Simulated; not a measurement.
**CH₃Cl (triplet): one geometry, many settings at distance Cl1–H2 along a hydrogen transfer = 1.445 Å**

What do other methods and options give for CH₃Cl (triplet) at this geometry, and how long do they take?

Program: an electronic-structure code, Gaussian basis. Level of theory: the settings change from run to run. These are calculated values, not measurements.

11 further runs of the same task are left out: 1 for a mislabelled method, 8 that didn't finish, 2 set aside as unsound or not needed.

**1. The system**

The geometry derives from fragments relaxed apart (PBE0/def2-TZVP) and kept rigid, so it is no stationary point. A hydrogen atom is moved between rigid fragments.

5 atoms, charge 0, spin multiplicity 3.

Atoms are counted from 1 here; the program's logs count them from 0.

Bond lengths: Cl1–H2 1.445 Å, H2–C3 1.215 Å, C3–H4 1.079 Å, C3–H5 1.079 Å. Angles: Cl1–H2–C3 180.0°, H2–C3–H4 112.6°, H2–C3–H5 112.6°, H4–C3–H5 134.8°.

**2. HF/6-31G**

File in.yaml:

```yaml
crystal:
  periodic: [false, false, false]
  atoms:
    - {symbol: Cl, position_ang: [-0.784406, 0.000000, 0.000000]}
    - {symbol: H, position_ang: [0.660594, 0.000000, 0.000000]}
    - {symbol: C, position_ang: [1.875594, 0.000000, 0.000000]}
    - {symbol: H, position_ang: [2.290062, 0.000000, 0.996161]}
    - {symbol: H, position_ang: [2.290062, 0.000000, -0.996161]}
basis:
  gaussian: {orbitals: 6-31G}
magnetization: {spin_polarized: true, initial_magnetization: 2}
hamiltonian: {xc: hf}
output: {forces: true, orbitals: {seedname: orbitals}}
```

The run is started by

```
$ dft run in.yaml --threads 1 --pin off --events-out ev --progress --plain --max-ram 2393MiB
```

Standard output:

```text
Functional definition: HF
  name "HF"
  cite "Fock, Z. Phys. 61, 126 (1930) doi:10.1007/BF01340294"
  parent pbe
  exchange = exact_x
  correlation = 0
363 factors; integrals over basis functions are off by at most 2.8e-4 eV
mean field evaluation 1: about -13575.8469 eV, gradient 1.0e1 eV
mean field evaluation 2: about -13575.8477 eV, gradient 1.0e1 eV
mean field evaluation 4: about -13576.8279 eV, gradient 1.5e0 eV
mean field evaluation 8: about -13576.8705 eV, gradient 2.7e-4 eV
mean field -13576.87033452 eV, -498.9407820603 hartree, gradient 2.6e-5 eV, S^2 2.041159; 0 other end points of the search recorded, 0 dependent functions left out
the calculation of the forces begins
reference -13576.87033452 eV, -498.9407820603 hartree; 14, 12 occupied and 14, 16 virtual orbitals, 363 factors
Total energy: -13576.87033452 eV, -498.9407820603 hartree
Atom 0 at    -0.784406     0.000000     0.000000 Å, force    -2.917468    -0.000000     0.000000 eV/Å
Atom 1 at     0.660594     0.000000     0.000000 Å, force     2.024836    -0.000000     0.000000 eV/Å
Atom 2 at     1.875594     0.000000     0.000000 Å, force     0.441912     0.000000     0.000000 eV/Å
Atom 3 at     2.290062     0.000000     0.996161 Å, force     0.225360    -0.000000    -0.506865 eV/Å
Atom 4 at     2.290062     0.000000    -0.996161 Å, force     0.225360    -0.000000     0.506865 eV/Å
Dipole moment:     0.509499    -0.000000     0.000000 e Å
```

It took 0.24 s on 1 thread of Arm Neoverse V2, shared host.

From the report: ⟨S²⟩ of the determinant 2.041 (pure triplet: 2.00).

**3. CCSD on UHF/cc-pVDZ**

Changes to in.yaml since step 2:

```diff
@@ -9,5 +9,4 @@
 basis:
-  gaussian: {orbitals: 6-31G}
+  gaussian: {orbitals: cc-pVDZ}
 magnetization: {spin_polarized: true, initial_magnetization: 2}
-hamiltonian: {xc: hf}
-output: {forces: true, orbitals: {seedname: orbitals}}
+correlation: {method: ccsd, electrons: outside_noble_gas}
```

The command is unchanged.

Standard output:

```text
Functional definition: HF
  name "HF"
  cite "Fock, Z. Phys. 61, 126 (1930) doi:10.1007/BF01340294"
  parent pbe
  exchange = exact_x
  correlation = 0
457 factors; integrals over basis functions are off by at most 1.3e-3 eV
mean field evaluation 1: about -13577.2260 eV, gradient 1.1e1 eV
mean field evaluation 2: about -13577.2576 eV, gradient 1.1e1 eV
mean field evaluation 4: about -13578.3043 eV, gradient 1.5e0 eV
mean field evaluation 8: about -13578.3381 eV, gradient 2.1e-1 eV
mean field evaluation 16: about -13577.2259 eV, gradient 1.1e1 eV
mean field evaluation 32: about -13576.0723 eV, gradient 2.9e-2 eV
mean field evaluation 64: about -13576.0689 eV, gradient 4.7e-3 eV
mean field -13578.33902244 eV, -498.9947553459 hartree, gradient 2.8e-6 eV, S^2 2.041471; 2 other end points of the search recorded, 0 dependent functions left out
determinant -13578.33902244 eV, -498.9947553459 hartree, with singles and doubles -13586.24971897 eV, -499.2854680813 hartree
determinant -13576.07230747 eV, -498.9114551074 hartree, with singles and doubles -13583.99669443 eV, -499.2026709568 hartree
determinant -13576.06890473 eV, -498.9113300587 hartree, with singles and doubles -13584.00018596 eV, -499.2027992680 hartree
6 core orbitals not correlated: weight in the atoms' cores, before any rotation towards them, 1.000 or more for the frozen orbitals, at most 0.000 for the correlated occupied ones
reference -13578.33902244 eV, -498.9947553459 hartree; 8, 6 occupied and 33, 35 virtual orbitals, 457 factors
second order -6.91640587 eV of doubles, -0.00000000 eV of singles
cycle   1  -7.91090822 eV  change   -2.1e-4 eV  update   4.4e-4
cycle   2  -7.91107871 eV  change   -1.7e-4 eV  update   2.9e-4
cycle   3  -7.91102687 eV  change    5.2e-5 eV  update   7.6e-5
cycle   4  -7.91104714 eV  change   -2.0e-5 eV  update   3.3e-5
cycle   5  -7.91108256 eV  change   -3.5e-5 eV  update   8.1e-6
cycle   6  -7.91109450 eV  change   -1.2e-5 eV  update   4.2e-6
Total energy: -13586.25011694 eV, -499.2854827065 hartree
```

It took 1.8 s on 1 thread of Arm Neoverse V2, shared host.

From the report: ⟨S²⟩ of the determinant 2.041 (pure triplet: 2.00); correlation -7.9111 eV; T1 0.012; largest double amplitude 0.04.

**4. CISD/cc-pVDZ**

Changes to in.yaml since step 3:

```diff
@@ -10,3 +10,4 @@
   gaussian: {orbitals: cc-pVDZ}
-magnetization: {spin_polarized: true, initial_magnetization: 2}
-correlation: {method: ccsd, electrons: outside_noble_gas}
+magnetization: {spin_polarized: false, initial_magnetization: 2}
+correlation: {active_space: {ras: {orbitals: [6, 2, 33], electrons: 14, max_holes: 2, max_particles: 2}, fixed_orbitals: true}}
+scf: {lower_state_search: full}
```

Same command.

Standard output:

```text
Functional definition: HF
  name "HF"
  cite "Fock, Z. Phys. 61, 126 (1930) doi:10.1007/BF01340294"
  parent pbe
  exchange = exact_x
  correlation = 0
457 factors; integrals over basis functions are off by at most 1.3e-3 eV
mean field evaluation 1: about -13577.1377 eV, gradient 1.2e1 eV
mean field evaluation 2: about -13577.1653 eV, gradient 1.3e1 eV
mean field evaluation 4: about -13577.9310 eV, gradient 1.8e0 eV
mean field evaluation 8: about -13577.9483 eV, gradient 8.8e-2 eV
mean field evaluation 16: about -13574.5876 eV, gradient 1.9e1 eV
mean field evaluation 32: about -13575.8525 eV, gradient 1.3e-4 eV
mean field evaluation 64: about -13575.8525 eV, gradient 1.3e-4 eV
mean field evaluation 96: about -13575.8525 eV, gradient 1.9e-5 eV
mean field evaluation 128: about -13577.9476 eV, gradient 2.1e-1 eV
mean field evaluation 160: about -13577.9460 eV, gradient 3.5e-1 eV
mean field -13577.94848319 eV, -498.9804032933 hartree, gradient 2.4e-6 eV, S^2 2.000000; 12 other end points of the search recorded, 0 dependent functions left out
reference -13577.94848319 eV, -498.9804032933 hartree; 14, 12 occupied and 33, 35 virtual orbitals, 457 factors
state -13585.57159678 eV, -499.2605475504 hartree
Total energy: -13585.57159678 eV, -499.2605475504 hartree
```

Run time: 4.6 s. Hardware: 1 thread of Arm Neoverse V2, shared host.

From the report: 86,800 determinants.

**5. BCCD(T) on UHF/cc-pVDZ**

Changes to in.yaml since step 4:

```diff
@@ -10,4 +10,3 @@
   gaussian: {orbitals: cc-pVDZ}
-magnetization: {spin_polarized: false, initial_magnetization: 2}
-correlation: {active_space: {ras: {orbitals: [6, 2, 33], electrons: 14, max_holes: 2, max_particles: 2}, fixed_orbitals: true}}
-scf: {lower_state_search: full}
+magnetization: {spin_polarized: true, initial_magnetization: 2}
+correlation: {method: bccd_t, electrons: valence}
```

Launched as before.

Standard output:

```text
Functional definition: HF
  name "HF"
  cite "Fock, Z. Phys. 61, 126 (1930) doi:10.1007/BF01340294"
  parent pbe
  exchange = exact_x
  correlation = 0
457 factors; integrals over basis functions are off by at most 1.3e-3 eV
mean field evaluation 1: about -13577.2260 eV, gradient 1.1e1 eV
mean field evaluation 2: about -13577.2576 eV, gradient 1.1e1 eV
mean field evaluation 4: about -13578.3043 eV, gradient 1.5e0 eV
mean field evaluation 8: about -13578.3381 eV, gradient 2.1e-1 eV
mean field evaluation 16: about -13577.2259 eV, gradient 1.1e1 eV
mean field evaluation 32: about -13576.0723 eV, gradient 2.9e-2 eV
mean field evaluation 64: about -13576.0689 eV, gradient 4.7e-3 eV
mean field -13578.33902244 eV, -498.9947553459 hartree, gradient 2.8e-6 eV, S^2 2.041471; 2 other end points of the search recorded, 0 dependent functions left out
determinant -13578.33902244 eV, -498.9947553459 hartree, with singles and doubles -13586.24971897 eV, -499.2854680813 hartree
determinant -13576.07230747 eV, -498.9114551074 hartree, with singles and doubles -13583.99669443 eV, -499.2026709568 hartree
determinant -13576.06890473 eV, -498.9113300587 hartree, with singles and doubles -13584.00018596 eV, -499.2027992680 hartree
6 core orbitals not correlated: weight in the atoms' cores, before any rotation towards them, 1.000 or more for the frozen orbitals, at most 0.000 for the correlated occupied ones
reference -13578.33902244 eV, -498.9947553459 hartree; 8, 6 occupied and 33, 35 virtual orbitals, 457 factors
second order -6.91640587 eV of doubles, -0.00000000 eV of singles
cycle   1  -7.90457777 eV  change    6.1e-3 eV  update   2.9e-3
cycle   2  -7.90442377 eV  change    1.5e-4 eV  update   1.0e-3
cycle   3  -7.90446790 eV  change   -4.4e-5 eV  update   5.1e-4
cycle   4  -7.90463991 eV  change   -1.7e-4 eV  update   1.7e-4
cycle   5  -7.90475812 eV  change   -1.2e-4 eV  update   6.9e-5
cycle   6  -7.90475843 eV  change   -3.1e-7 eV  update   3.0e-5
cycle   7  -7.90475444 eV  change    4.0e-6 eV  update   1.0e-5
perturbative correction -0.16297008 eV, -0.0059890401 hartree
Total energy: -13586.40674697 eV, -499.2912387538 hartree
```

Wall time 2.3 s (1 thread of Arm Neoverse V2, shared host).

From the report: ⟨S²⟩ of the determinant 2.041 (pure triplet: 2.00); correlation -8.0677 eV; largest double amplitude 0.04.

**6. CASSCF(8,5)/cc-pVDZ**

Changes to in.yaml since step 5:

```diff
@@ -9,4 +9,4 @@
 basis:
-  gaussian: {orbitals: cc-pVDZ}
-magnetization: {spin_polarized: true, initial_magnetization: 2}
-correlation: {method: bccd_t, electrons: valence}
+  gaussian: {orbitals: cc-pVDZ, fitting: {mean_field: def2-universal-jkfit}}
+magnetization: {spin_polarized: false, initial_magnetization: 2}
+correlation: {active_space: {window: {electrons: 8, orbitals: 5}, states: [{multiplicity: 3, weights: [0.5, 1, 0.5, 0.5]}], root: 2}}
```

Launched as before.

Standard output:

```text
Functional definition: HF
  name "HF"
  cite "Fock, Z. Phys. 61, 126 (1930) doi:10.1007/BF01340294"
  parent pbe
  exchange = exact_x
  correlation = 0
257 factors; integrals over basis functions are off by at most 2.5e-1 eV
mean field evaluation 1: about -13577.1664 eV, gradient 1.2e1 eV
mean field evaluation 2: about -13577.8657 eV, gradient 4.3e0 eV
mean field evaluation 4: about -13577.9464 eV, gradient 4.1e-1 eV
mean field evaluation 8: about -13574.5932 eV, gradient 1.9e1 eV
mean field evaluation 16: about -13576.0024 eV, gradient 1.2e0 eV
mean field evaluation 32: about -13575.8545 eV, gradient 2.4e-6 eV
mean field -13577.94764040 eV, -498.9803723213 hartree, gradient 1.3e-6 eV, S^2 2.000000; 6 other end points of the search recorded, 0 dependent functions left out
reference -13577.94764040 eV, -498.9803723213 hartree; 14, 12 occupied and 33, 35 virtual orbitals, 257 factors
state -13577.53809290 eV, -498.9653217282 hartree
state -13575.82429185 eV, -498.9023407014 hartree
state -13575.81252031 eV, -498.9019081053 hartree
state -13571.63020166 eV, -498.7482107295 hartree
Total energy: -13575.81252031 eV, -498.9019081053 hartree
```

Wall time 0.81 s (1 thread of Arm Neoverse V2, shared host).

From the report: 25 determinants; active occupations (of the averaged states) 1.96, 1.80, 1.64, 1.41, 1.19.

(Continued in part 2 of 2.)
